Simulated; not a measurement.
### Question
IrO2 (rutile, space group No. 136) is relaxed with r²SCAN (plane waves, PAW). What lattice parameters of the conventional cell result?

### Answer
a = 4.487 Å, c = 3.162 Å.

### Question
Give the free coordinates with the occupied sites.

### Answer
In one choice of origin and axes:

```tsv
atom	site	symmetry	x	y	z
Ir	2a	m.mm	0.0000	0.0000	0.0000
O	4f	m.2m	0.3087	0.3087	0.0000
```

### Question
Is it a metal or does it have a gap at this level?

### Answer
No gap at this level.

Measured, for comparison: a (Å) 4.505 [room temperature; as given in Zenji Hiroi, Progress in Solid State Chemistry (2015), arXiv:1503.02262] against 4.487; c (Å) 3.159 [room temperature; as given in Zenji Hiroi, Progress in Solid State Chemistry (2015), arXiv:1503.02262] against 3.162. The calculation is for a static lattice.

Space group P4_2/mnm (rutile). The cell was relaxed with r²SCAN under the symmetry of its start. No spin polarisation was allowed. Spin–orbit coupling is left out wherever it is not named.

Potentials: the earlier of the program's two PAW sets. The files were generated under PBE; for other functionals the program regenerates the frozen cores, and for LDA and PBEsol the local potential too.
